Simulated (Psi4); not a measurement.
**C3H6S (propylene sulfide) at HF/6-31G(d) (spherical functions)**

Aim: the vertical ionisation energy of C3H6S (propylene sulfide) at HF/6-31G* (spherical functions), from 2 runs. 

Program for the calculation: Psi4 1.11.

1 further run of the same task is left out (set aside as unsound or not needed).

**Measured values to compare with.**

NIST CCCBDB quotes, for the gas: dipole moment 1.95 D.

The runs below are set against these values where they give the same quantity.

## Step 1: Starting point

C3H6S: 10 atoms, total charge 0, spin state singlet. SMILES: `CC1CS1`. Geometry: relaxed at PBE0-D4/def2-TZVP.

Bond lengths: C1–C2 1.500 Å, C2–C3 1.478 Å, C2–S4 1.812 Å, C3–S4 1.804 Å, C1–H5 1.092 Å, C1–H6 1.092 Å, C1–H7 1.095 Å, C2–H8 1.087 Å, C3–H9 1.085 Å, C3–H10 1.084 Å. Some angles: C1–C2–C3 120.3°, C1–C2–S4 118.6°, C3–C2–S4 65.6°, C2–C3–S4 66.2°, C2–S4–C3 48.2°, C1–C2–H8 115.2°, C3–C2–H8 115.5°, S4–C2–H8 112.5°, C2–C1–H5 111.2°, C2–C1–H6 110.6°.

## Step 2: A single-point energy at HF/6-31G(d) (spherical functions)

Contents of job.in:

```
memory 2.2 GB

molecule m {
  0 1
  C     -1.45860401     1.84337114     0.29704605
  C      0.16007870    -0.07636383    -1.01616243
  C      1.71556896    -1.85998184     0.46657338
  S     -0.91749983    -3.32448179    -1.12920585
  H     -3.03435214     2.43168068    -0.89695851
  H     -2.23182324     1.06633466     2.04449469
  H     -0.34292860     3.52401797     0.75757231
  H      0.97902931     0.54221912    -2.79462148
  H      1.56042245    -1.77452842     2.50976416
  H      3.57010839    -2.37228659    -0.23852123
  units bohr
  symmetry c1
}

set basis 6-31G*
set puream true
set e_convergence 1e-09
set d_convergence 1e-08
set scf_type pk

result, w = energy('scf', return_wfn=True)
oeprop(w, 'MULLIKEN_CHARGES', 'WIBERG_LOWDIN_INDICES', 'QUADRUPOLE')
```

Run with:

```sh
$ psi4 -n 1 job.in job.out
```

job.out:

```text
[...]
  Running in c1 symmetry.
[...]
  Nuclear repulsion =  161.000948948537257
[...]
  Multiplicity = 1
[...]
  Nalpha       = 20
  Nbeta        = 20
[...]
    Number of basis functions: 72
[...]
   @RHF iter   1:  -514.52191525353066   -3.28900e-01   3.99700e-03 ADIIS/DIIS
[...]
   @RHF iter  12:  -514.58315695144688   -2.72848e-12   5.34087e-09 DIIS
[...]
    Orbital Energies [Eh]
    ---------------------
    Doubly Occupied:
       1A    -91.919963     2A    -11.276022     3A    -11.267161
       4A    -11.227901     5A     -8.936159     6A     -6.618294
       7A     -6.616324     8A     -6.614069     9A     -1.157983
      10A     -0.980965    11A     -0.834884    12A     -0.792224
      13A     -0.665862    14A     -0.606497    15A     -0.579257
      16A     -0.547520    17A     -0.521898    18A     -0.429337
      19A     -0.412841    20A     -0.340200
[...]
  @RHF Final Energy:  -514.58315695144688
   => Energetics <=
    Nuclear Repulsion Energy =            161.0009489485372569
    One-Electron Energy =               -1026.4774877179613668
    Two-Electron Energy =                 350.8933818179772288
    Total Energy =                       -514.5831569514468811
[...]
 Multipole Moments:
 ------------------------------------------------------------------------------------
     Multipole            Electronic (a.u.)      Nuclear  (a.u.)        Total (a.u.)
 ------------------------------------------------------------------------------------
 L = 1.  Multiply by 2.5417464519 to convert [e a0] to [Debye]
 Dipole X            :         -0.7079020            1.1980457            0.4901438
 Dipole Y            :         -5.0872946            5.8491614            0.7618668
 Dipole Z            :         -1.9424917            2.1944892            0.2519975
 Magnitude           :                                                    0.9403110
 L = 2.  Multiply by 1.3450342976 to convert [e a0^2] to [Debye ang]
 Quadrupole XX       :        -94.7882154           71.1187913          -23.6694242
 Quadrupole XY       :         22.0217646          -22.7407998           -0.7190352
[...]
  Mulliken Charges: (a.u.)
   Center  Symbol    Alpha    Beta     Spin     Total
       1     C     3.24155  3.24155  0.00000 -0.48310
       2     C     3.13193  3.13193  0.00000 -0.26385
       3     C     3.22183  3.22183  0.00000 -0.44365
       4     S     8.00459  8.00459  0.00000 -0.00917
       5     H     0.40778  0.40778  0.00000  0.18444
       6     H     0.40730  0.40730  0.00000  0.18541
       7     H     0.41362  0.41362  0.00000  0.17277
       8     H     0.38898  0.38898  0.00000  0.22204
       9     H     0.39215  0.39215  0.00000  0.21570
      10     H     0.39029  0.39029  0.00000  0.21942
[...]
```

It took 2.3 s on 1 thread of AMD EPYC 9B45 (Zen 5), shared host; peak memory 0.24 GiB.

## Step 3: The doublet cation: energy and forces at UHF/6-31G(d) (spherical functions)

Contents of c3h6s.xyz:

```xyz
10
C3H6S
C     -0.771860     0.975470     0.157190
C      0.084710    -0.040410    -0.537730
C      0.907840    -0.984260     0.246900
S     -0.485520    -1.759240    -0.597550
H     -1.605710     1.286790    -0.474650
H     -1.181030     0.564280     1.081900
H     -0.181470     1.864830     0.400890
H      0.518080     0.286930    -1.478850
H      0.825740    -0.939040     1.328110
H      1.889220    -1.255360    -0.126220
```

Contents of run.py:

```python
import psi4

psi4.set_memory(2200000000)
psi4.set_num_threads(1)
psi4.core.set_output_file('c3h6s.out', False)

with open('c3h6s.xyz') as f:
    atoms = ''.join(f.readlines()[2:])
m = psi4.geometry('1 2\n' + atoms + 'symmetry c1')

psi4.set_options({
    'basis': '6-31G*',
    'reference': 'uhf',
    'puream': True,
    'e_convergence': 1e-09,
    'd_convergence': 1e-08,
    'scf_type': 'pk',
    'maxiter': 100,
})

e, wfn = psi4.gradient('hf', return_wfn=True)
psi4.oeprop(wfn, 'WIBERG_LOWDIN_INDICES', 'QUADRUPOLE', 'MULLIKEN_CHARGES', title='HF')
print('gradient / Eh bohr^-1')
print(e.np.round(6))
print(f'energy = {wfn.energy():.10f} Eh')
for k, v in sorted(psi4.core.scalar_variables().items()):
    print(f'{k:45s} {v:18.10f}')
```

Run with:

```sh
$ python run.py
```

c3h6s.out (excerpt; [...] marks lines left out):

```text
[...]
  Running in c1 symmetry.
[...]
  Nuclear repulsion =  161.000948939061118
[...]
  Multiplicity = 2
[...]
  Nalpha       = 20
  Nbeta        = 19
[...]
    Number of basis functions: 72
[...]
   @UHF iter   1:  -514.20780634474602   -1.47910e-02   4.65346e-03 ADIIS/DIIS
[...]
   @UHF iter  17:  -514.30039069911152   -5.57066e-12   7.32783e-09 DIIS
[...]
   @S^2 Observed:                7.642882867E-01
[...]
  @UHF Final Energy:  -514.30039069911152
   => Energetics <=
    Nuclear Repulsion Energy =            161.0009489390611179
    One-Electron Energy =               -1016.1221451269209410
    Two-Electron Energy =                 340.8208054887483058
    Total Energy =                       -514.3003906991115173
  UHF NO Occupations:
  HONO-2 :   18  A 1.9980106
  HONO-1 :   19  A 1.9954644
[...]
  -Total Gradient:
     Atom            X                  Y                   Z
    ------   -----------------  -----------------  -----------------
       1        0.019299312680    -0.006400017542    -0.006518395004
       2       -0.027353017733    -0.013940320208    -0.001309378796
       3       -0.009521798676    -0.019305278813    -0.002607884091
       4        0.008687976575     0.016282421790     0.003910971568
       5       -0.005465629472     0.001434641028    -0.003369916683
       6       -0.001691158862    -0.004983186013     0.003338515356
       7        0.000779243096     0.008737667558     0.002845583373
       8        0.005852259976     0.007062405317    -0.001502457537
       9        0.002338909580     0.006476400930     0.005491666399
      10        0.007073902837     0.004635265961    -0.000278704588
[...]
 Multipole Moments:
[...]
  Mulliken Charges: (a.u.)
   Center  Symbol    Alpha    Beta     Spin     Total
       1     C     3.27063  3.25248  0.01814 -0.52311
       2     C     3.12188  3.19432 -0.07245 -0.31620
       3     C     3.20589  3.28502 -0.07912 -0.49091
       4     S     8.22029  7.13754  1.08276  0.64217
       5     H     0.37515  0.37689 -0.00174  0.24796
       6     H     0.39340  0.39438 -0.00098  0.21222
       7     H     0.36973  0.36865  0.00108  0.26162
       8     H     0.34666  0.33043  0.01623  0.32291
       9     H     0.34936  0.33176  0.01760  0.31888
      10     H     0.34702  0.32852  0.01850  0.32446
[...]
```

Standard output:

```text
gradient / Eh bohr^-1
[[ 0.019299 -0.0064   -0.006518]
 [-0.027353 -0.01394  -0.001309]
 [-0.009522 -0.019305 -0.002608]
 [ 0.008688  0.016282  0.003911]
 [-0.005466  0.001435 -0.00337 ]
 [-0.001691 -0.004983  0.003339]
 [ 0.000779  0.008738  0.002846]
 [ 0.005852  0.007062 -0.001502]
 [ 0.002339  0.006476  0.005492]
 [ 0.007074  0.004635 -0.000279]]
energy = -514.3003906991 Eh
CURRENT ENERGY                                   -514.3003906991
CURRENT REFERENCE ENERGY                         -514.3003906991
DD SOLVATION ENERGY                                 0.0000000000
HF KINETIC ENERGY                                 514.5755476474
HF POTENTIAL ENERGY                             -1028.8759383465
HF TOTAL ENERGY                                  -514.3003906991
HF VIRIAL RATIO                                     1.9994652740
NUCLEAR REPULSION ENERGY                          161.0009489391
ONE-ELECTRON ENERGY                             -1016.1221451269
PCM POLARIZATION ENERGY                             0.0000000000
PE ENERGY                                           0.0000000000
SCF ITERATION ENERGY                             -514.3003906991
SCF ITERATIONS                                     17.0000000000
SCF TOTAL ENERGY                                 -514.3003906991
TWO-ELECTRON ENERGY                               340.8208054887
```

Wall time 3.9 s (1 thread of AMD EPYC 9B45 (Zen 5), shared host); peak memory 0.24 GiB.

## Step 4: What came out

At HF/6-31G* (spherical functions):

```
                                          quantity          value
                       singlet C3H6S: total energy  -514.58316 Eh
                      singlet C3H6S: dipole moment         2.39 D
                        singlet C3H6S: HOMO energy       -9.26 eV
                        singlet C3H6S: LUMO energy        4.51 eV
                      singlet C3H6S: HOMO–LUMO gap       13.77 eV
                      doublet cation: total energy  -514.30039 Eh
doublet cation: HOMO energy (highest over α and β)      -17.96 eV
 doublet cation: LUMO energy (lowest over α and β)       -6.26 eV
                              doublet cation: ⟨S²⟩          0.764
          doublet cation: largest force on an atom     1.580 eV/Å
vertical ionisation energy (to the doublet cation)       7.694 eV
```

What this shows: Removing an electron at fixed nuclei costs 7.69 eV (742 kJ/mol). The negative HOMO energy of the first species, 9.26 eV, lies 1.56 eV above that difference. Mulliken charges (singlet C3H6S) run from -0.48 on C1 to +0.22 on H8. At HF/6-31G*: Experiment gives 1.95 D for the dipole moment (NIST CCCBDB), so the computed value is 0.44 D (23 %) too high.
